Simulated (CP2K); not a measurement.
# AM1 run of C6H6 (fulvene)

What is the vertical singlet–triplet gap of C6H6 (fulvene) at AM1? 

The calculation is run with CP2K 2026.2.

1 further run of the same task is left out (set aside as unsound or not needed).

**Measured values to compare with.**

From NIST CCCBDB, for the gas: dipole moment 0.42 D.

The runs below are set against these values where they give the same quantity.

### Step 1. The molecule

C6H6 has 12 atoms, charge 0, and is taken as a singlet. SMILES: `C=C1C=CC=C1`. Geometry: relaxed at PBE0-D4/def2-TZVP.

Bond lengths: C1–C2 1.336 Å, C2–C3 1.465 Å, C3–C4 1.346 Å, C4–C5 1.466 Å, C2–C6 1.465 Å, C5–C6 1.346 Å, C1–H7 1.084 Å, C1–H8 1.084 Å, C3–H9 1.081 Å, C4–H10 1.082 Å, C5–H11 1.082 Å, C6–H12 1.081 Å. Some angles: C1–C2–C3 126.8°, C1–C2–C6 126.8°, C3–C2–C6 106.3°, C2–C3–C4 107.8°, C3–C4–C5 109.0°, C4–C5–C6 109.0°, C2–C6–C5 107.8°, C2–C1–H7 121.3°, C2–C1–H8 121.3°, C2–C3–H9 124.6°.

### Step 2. The energy at AM1

calc.inp

```
&GLOBAL
  PROJECT_NAME calc
  RUN_TYPE ENERGY
  PRINT_LEVEL MEDIUM
&END
&FORCE_EVAL
  METHOD Quickstep
  &DFT
    # Quickstep
    &QS
      METHOD AM1
      EPS_DEFAULT 1.0E-10
      &SE
        &COULOMB
          CUTOFF [angstrom] 50
          RC_RANGE [angstrom] 0
        &END
        &EXCHANGE
          CUTOFF [angstrom] 50
          RC_RANGE [angstrom] 0
        &END
      &END
    &END
    # isolated system
    &POISSON
      PERIODIC NONE
      POISSON_SOLVER ANALYTIC
    &END
    # self-consistent field
    &SCF
      SCF_GUESS ATOMIC
      EPS_SCF 1.0E-06
      MAX_SCF 80
      ADDED_MOS 4
      &DIAGONALIZATION
        ALGORITHM STANDARD
      &END
      &MIXING
        METHOD DIRECT_P_MIXING
        ALPHA 0.4
      &END
    &END
    &PRINT
      &MOMENTS
        PERIODIC F
        REFERENCE COM
        MAX_MOMENT 1
      &END
      &MO ON
        ENERGIES T
        OCCUPATION_NUMBERS T
        NDIGITS 6
        &EACH
          QS_SCF 0
        &END
        ADD_LAST NUMERIC
      &END
      &HIRSHFELD OFF
      &END
    &END
  &END
  &SUBSYS
    # box in angstrom
    &CELL
      ABC 15.1 16.4 16.1
      PERIODIC NONE
    &END
    &COORD
      C      6.666150     6.639150     9.086000
      C      7.214350     7.698950     8.484900
      C      8.137150     8.667150     9.082000
      C      8.449050     9.574250     8.137700
      C      7.745750     9.234150     6.896700
      C      7.012650     8.123350     7.097700
      H      5.990850     5.976950     8.555900
      H      6.878850     6.406550    10.123500
      H      8.486650     8.631350    10.103800
      H      9.109150    10.423050     8.256000
      H      7.817450     9.798350     5.976500
      H      6.379850     7.612550     6.386100
    &END
  &END
&END
```

On the command line:

```sh
$ OMP_NUM_THREADS=1 cp2k.psmp -i calc.inp > calc.out 2>&1
```

Standard output (excerpt; [...] marks lines left out):

```text
CP2K| version string:                                       CP2K version 2026.2
[...]
 GLOBAL| Method name                                                        CP2K
[...]
 GLOBAL| Run type                                                         ENERGY
[...]
                             - Atoms:                                         12
[...]
                             - Spherical basis functions:                     30
[...]
 Number of electrons:                                                         30
[...]
     1 P_Mix/Diag. 0.40E+00    0.0     0.75845211       -21.5008248745 -2.15E+01
[...]
    15 DIIS/Diag.  0.29E-06    0.0     0.00000077       -31.1818366306 -1.66E-11
  *** SCF run converged in    15 steps ***
  Core-core repulsion energy [eV]:                           2384.06394651147457
  Core Hamiltonian energy [eV]:                             -1302.29457653213831
  Two-electron integral energy [eV]:                        -3860.54059177365616
  Electronic energy [eV]:                                   -3232.56487241896639
  Total energy [eV]:                                         -848.50092590749171
  Atomic reference energy [eV]:                               851.29241139846408
  Heat of formation [kcal/mol]:                                64.37318978689511
[...]
 SE_DIPOLE| Moment [Debye]          0.29708900       0.57510416      -0.32592368
 SE_DIPOLE| Derivative [a.u.]       0.00000000       0.00000000       0.00000000
 ENERGY| Total FORCE_EVAL ( QS ) energy [hartree]            -31.181836630592912
[...]
```

Run time: 0.26 s. Hardware: 1 thread of Arm Neoverse V1, shared host.

### Step 3. The triplet, same level

run.inp

```
&FORCE_EVAL
   METHOD QUICKSTEP
   &DFT
      MULTIPLICITY 3
      UKS T
      &QS
         METHOD AM1
         EPS_DEFAULT 1.0E-10
         &SE
            &COULOMB
               CUTOFF [angstrom] 50
               RC_RANGE [angstrom] 0
            &END COULOMB
            &EXCHANGE
               CUTOFF [angstrom] 50
               RC_RANGE [angstrom] 0
            &END EXCHANGE
         &END SE
      &END QS
      # isolated system
      &POISSON
         PERIODIC NONE
         POISSON_SOLVER ANALYTIC
      &END POISSON
      &SCF
         SCF_GUESS ATOMIC
         EPS_SCF 1.0E-06
         MAX_SCF 80
         ADDED_MOS 4
         &DIAGONALIZATION
            ALGORITHM STANDARD
         &END DIAGONALIZATION
         &MIXING
            METHOD DIRECT_P_MIXING
            ALPHA 0.4
         &END MIXING
      &END SCF
      &PRINT
         &MOMENTS
            PERIODIC F
            REFERENCE COM
            MAX_MOMENT 1
         &END MOMENTS
         &MO ON
            ENERGIES T
            OCCUPATION_NUMBERS T
            NDIGITS 6
            &EACH
               QS_SCF 0
            &END EACH
            ADD_LAST NUMERIC
         &END MO
         &HIRSHFELD OFF
         &END HIRSHFELD
      &END PRINT
   &END DFT
   # structure
   &SUBSYS
      # box in angstrom
      &CELL
         ABC 15.1 16.4 16.1
         PERIODIC NONE
      &END CELL
      &COORD
         C      6.666150     6.639150     9.086000
         C      7.214350     7.698950     8.484900
         C      8.137150     8.667150     9.082000
         C      8.449050     9.574250     8.137700
         C      7.745750     9.234150     6.896700
         C      7.012650     8.123350     7.097700
         H      5.990850     5.976950     8.555900
         H      6.878850     6.406550    10.123500
         H      8.486650     8.631350    10.103800
         H      9.109150    10.423050     8.256000
         H      7.817450     9.798350     5.976500
         H      6.379850     7.612550     6.386100
      &END COORD
   &END SUBSYS
&END FORCE_EVAL
&GLOBAL
   PROJECT_NAME run
   RUN_TYPE ENERGY
   PRINT_LEVEL MEDIUM
&END GLOBAL
```

On the command line:

```sh
$ OMP_NUM_THREADS=1 cp2k.psmp run.inp > run.out
```

Standard output (excerpt; [...] marks lines left out):

```text
CP2K| version string:                                       CP2K version 2026.2
[...]
 GLOBAL| Method name                                                        CP2K
[...]
 GLOBAL| Run type                                                         ENERGY
[...]
                             - Atoms:                                         12
[...]
                             - Spherical basis functions:                     30
[...]
 Number of electrons:                                                         16
[...]
     1 P_Mix/Diag. 0.40E+00    0.0     0.37922605       -21.5008248745 -2.15E+01
[...]
    26 DIIS/Diag.  0.22E-06    0.0     0.00000055       -31.1271054319  2.00E-11
  *** SCF run converged in    26 steps ***
  Core-core repulsion energy [eV]:                           2384.06394651147457
  Core Hamiltonian energy [eV]:                             -1300.05772758156127
  Two-electron integral energy [eV]:                        -3862.03566635927382
  Electronic energy [eV]:                                   -3231.07556076119818
  Total energy [eV]:                                         -847.01161424972349
  Atomic reference energy [eV]:                               851.29241139846408
  Heat of formation [kcal/mol]:                                98.71753522856015
[...]
 SE_DIPOLE| Moment [Debye]         -0.22175028      -0.42772976       0.24284821
 SE_DIPOLE| Derivative [a.u.]       0.00000000       0.00000000       0.00000000
 ENERGY| Total FORCE_EVAL ( QS ) energy [hartree]            -31.127105431855682
[...]
```

Run time: 0.32 s. Hardware: 1 thread of Arm Neoverse V1, shared host.

### Step 4. What came out

Level: AM1.

```
                                        quantity          value
                           singlet: total energy   -31.18184 Eh
                          singlet: dipole moment         0.72 D
                            singlet: HOMO energy       -9.16 eV
                            singlet: LUMO energy       -0.46 eV
                          singlet: HOMO–LUMO gap        8.70 eV
                      singlet: heat of formation  64.4 kcal/mol
                           triplet: total energy   -31.12711 Eh
                          triplet: dipole moment         0.54 D
     triplet: HOMO energy (highest over α and β)       -7.48 eV
      triplet: LUMO energy (lowest over α and β)       -1.82 eV
                      triplet: heat of formation  98.7 kcal/mol
vertical energy of the triplet above the singlet       1.489 eV
```

In words: At this shape the triplet lies 1.49 eV (144 kJ/mol) above the singlet. The measured dipole moment is 0.42 D (NIST CCCBDB); the computed value is 0.30 D (73 %) too high.
